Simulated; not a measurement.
According to LDA in a plane-wave PAW code, SrTe in the rock salt structure (Fm-3m) relaxes to a = 6.526 Å. Sr has 6 nearest neighbours from 3.26 Å (octahedral); Te has 6 nearest neighbours from 3.26 Å (octahedral). Its formation energy from the elements is -1.78 eV/atom, with no fitted shifts.

The Kohn–Sham gap is 1.44 eV (indirect). The valence maximum lies at Γ and the conduction minimum at X (3 equivalent valleys). The electron mass is 0.23, 0.23, 1.3 mₑ (principal values).

An equation-of-state fit gives a bulk modulus of 39.3 GPa.

Measured, for comparison: a (Å) 6.659 [temperature not stated; as given in S. C. Rakesh Roshan, N. Yedukondalu, Rajmohan Muthaiah et al., ACS Applied Energy Materials (2021), arXiv:2110.13857] against 6.526; B₀ (GPa) 39.5 [temperature not stated; as given in S. C. Rakesh Roshan, N. Yedukondalu, Rajmohan Muthaiah et al., ACS Applied Energy Materials (2021), arXiv:2110.13857] against 39.3. The calculation is for a static lattice.

Symmetry was held in the LDA relaxation. The references are the lowest solids computed at this level, not always the standard phases. Scalar-relativistic: spin–orbit coupling is off unless named, which matters more the heavier the elements.

Potentials: the later of the program's two PAW sets.
